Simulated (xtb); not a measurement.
xtb input (GFN2-xTB):

```bash
xtb mol.xyz --gfn 2 --ohess tight --chrg 1 --uhf 0
```
mol.xyz:
```
2

Be    -0.01555072    -0.02195003     0.70054146
H      0.00354568    -0.01890767    -0.65431384
```

Output:

```
           -------------------------------------------------
          |                Calculation Setup                |
           -------------------------------------------------

           -------------------------------------------------
          |                 G F N 2 - x T B                 |
           -------------------------------------------------

        Reference                      10.1021/acs.jctc.8b01176
      * Hamiltonian:
        H0-scaling (s, p, d)           1.850000    2.230000    2.230000
        zeta-weighting                 0.500000
      * Dispersion:
        s8                             2.700000
        a1                             0.520000
        a2                             5.000000
        s9                             5.000000
      * Repulsion:
        kExp                           1.500000    1.000000
        rExp                           1.000000
      * Coulomb:
        alpha                          2.000000
        third order                    shell-resolved
        anisotropic                    true
        a3                             3.000000
        a5                             4.000000
        cn-shift                       1.200000
        cn-exp                         4.000000
        max-rad                        5.000000

          ...................................................
          :                      SETUP                      :
          :.................................................:
          :  # basis functions                   5          :
          :  # atomic orbitals                   5          :
          :  # shells                            3          :
          :  # electrons                         2          :
          :  max. iterations                   250          :
          :  Hamiltonian                  GFN2-xTB          :
          :  restarted?                      false          :
          :  GBSA solvation                  false          :
          :  PC potential                    false          :
          :  electronic temp.          300.0000000     K    :
          :  accuracy                    1.0000000          :
          :  -> integral cutoff          0.2500000E+02      :
          :  -> integral neglect         0.1000000E-07      :
          :  -> SCF convergence          0.1000000E-05 Eh   :
          :  -> wf. convergence          0.1000000E-03 e    :
          :  Broyden damping             0.4000000          :
          :  net charge                          1          :
          :  unpaired electrons                  0          :
          ...................................................

 iter      E             dE          RMSdq      gap      omega  full diag
   1     -0.2120930 -0.212093E+00  0.532E+01    0.16       0.0  T
   2     -0.5483693 -0.336276E+00  0.115E+01    3.91       1.0  T
   3     -0.6282438 -0.798745E-01  0.165E+01    2.29       1.0  T
   4     -0.6266175  0.162632E-02  0.179E+01    2.19       1.0  T
   5     -0.6367986 -0.101811E-01  0.386E+00    3.58       1.0  T
   6     -0.6368157 -0.170494E-04  0.648E-01    3.83       1.0  T
[...]
largest (>0.10) Wiberg bond orders for each atom

 ---------------------------------------------------------------------------
     #   Z sym  total        # sym  WBO       # sym  WBO       # sym  WBO
 ---------------------------------------------------------------------------
     1   4 Be   0.918 --     2 H    0.918
     2   1 H    0.918 --     1 Be   0.918
 ---------------------------------------------------------------------------

Topologies differ in total number of bonds
Writing topology from bond orders to xtbtopo.mol

molecular dipole:
                 x           y           z       tot (Debye)
 q only:       -0.019      -0.040       0.608
   full:       -0.047      -0.044       2.587       6.576
molecular quadrupole (traceless):
                xx          xy          yy          xz          yz          zz
 q only:       -0.899       0.001      -0.897      -0.048      -0.041       1.796
  q+dip:       -4.039       0.003      -4.040      -0.212      -0.177       8.078
   full:       -2.280       0.003      -2.279      -0.138      -0.165       4.559

           -------------------------------------------------
          |                Geometry Summary                 |
           -------------------------------------------------

      molecular mass/u    :       10.0201238
   center of mass at/Å    :       -0.0138740      -0.0216821       0.5817195
  moments of inertia/u·Å² :       -0.2046604E-18   0.1773604E+01   0.1773604E+01
rotational constants/cm⁻¹ :       -0.8236882E+20   0.9504733E+01   0.9504733E+01

           -------------------------------------------------
          |               Frequency Printout                |
           -------------------------------------------------
 vibrational frequencies (cm⁻¹)
eigval :        0.00     0.00     0.00     0.00     0.00  1447.82
 reduced masses (amu)
   1:  8.21   2:  8.21   3:  8.21   4:  1.81   5:  1.81   6:  1.81
 IR intensities (km·mol⁻¹)
   1: 97.29   2: 97.29   3: 97.29   4:340.52   5:340.52   6: 32.54
 Raman intensities (Ä⁴*amu⁻¹)
Molecule has the following symmetry elements: (Cinf) (sigma)
It seems to be the Cinfv point group
   1:  0.00   2:  0.00   3:  0.00   4:  0.00   5:  0.00   6:  0.00
 output can be read by thermo (or use thermo option).
 writing <g98.out> molden fake output.
 recommended (thermochemical) frequency scaling factor: 1.0
           -------------------------------------------------
          |             Thermodynamic Functions             |
           -------------------------------------------------

cin symmetry found (for desy threshold:  0.10E+00) used in thermo

          ...................................................
          :                      SETUP                      :
          :.................................................:
          :  # frequencies                           1      :
          :  # imaginary freq.                       0      :
          :  linear?                              true      :
          :  only rotor calc.                    false      :
          :  symmetry                              cin      :
          :  rotational number                       1      :
          :  scaling factor                  1.0000000      :
          :  rotor cutoff                   50.0000000 cm⁻¹ :
          :  imag. cutoff                  -20.0000000 cm⁻¹ :
          :.................................................:

    mode    ω/cm⁻¹     T·S(HO)/kcal·mol⁻¹    T·S(FR)/kcal·mol⁻¹   T·S(vib)
   ------------------------------------------------------------------------
   ------------------------------------------------------------------------

   temp. (K)  partition function   enthalpy   heat capacity  entropy
                                   cal/mol     cal/K/mol   cal/K/mol   J/K/mol
 298.15  VIB   1.00                    3.829      0.090      0.015
         ROT   21.8                  592.502      1.987      8.112
         INT   21.8                  596.330      2.077      8.127
         TR   0.307E+26             1481.254      4.968     32.846
         TOT                        2077.5844     7.0452    40.9723   171.4280

       T/K    H(0)-H(T)+PV         H(T)/Eh          T*S/Eh         G(T)/Eh
   ------------------------------------------------------------------------
    298.15    0.331084E-02    0.660921E-02    0.194672E-01   -0.128580E-01
   ------------------------------------------------------------------------

         :::::::::::::::::::::::::::::::::::::::::::::::::::::
         ::                  THERMODYNAMIC                  ::
         :::::::::::::::::::::::::::::::::::::::::::::::::::::
         :: total free energy          -0.645002321541 Eh   ::
         ::.................................................::
         :: total energy               -0.632144282202 Eh   ::
         :: zero point energy           0.003298369146 Eh   ::
         :: G(RRHO) w/o ZPVE           -0.016156408485 Eh   ::
         :: G(RRHO) contrib.           -0.012858039339 Eh   ::
         :::::::::::::::::::::::::::::::::::::::::::::::::::::

optimized geometry written to: xtbopt.xyz

           -------------------------------------------------
          | TOTAL ENERGY               -0.632144282202 Eh   |
          | TOTAL ENTHALPY             -0.625535071575 Eh   |
          | TOTAL FREE ENERGY          -0.645002321541 Eh   |
          | GRADIENT NORM               0.000190926067 Eh/α |
          | HOMO-LUMO GAP               3.873402201671 eV   |
           -------------------------------------------------

------------------------------------------------------------------------
------------------------------------------------------------------------
 total:
 SCF:
 ANC optimizer:
 analytical hessian:
Note: The following floating-point exceptions are signalling: IEEE_DENORMAL
normal termination of xtb
```
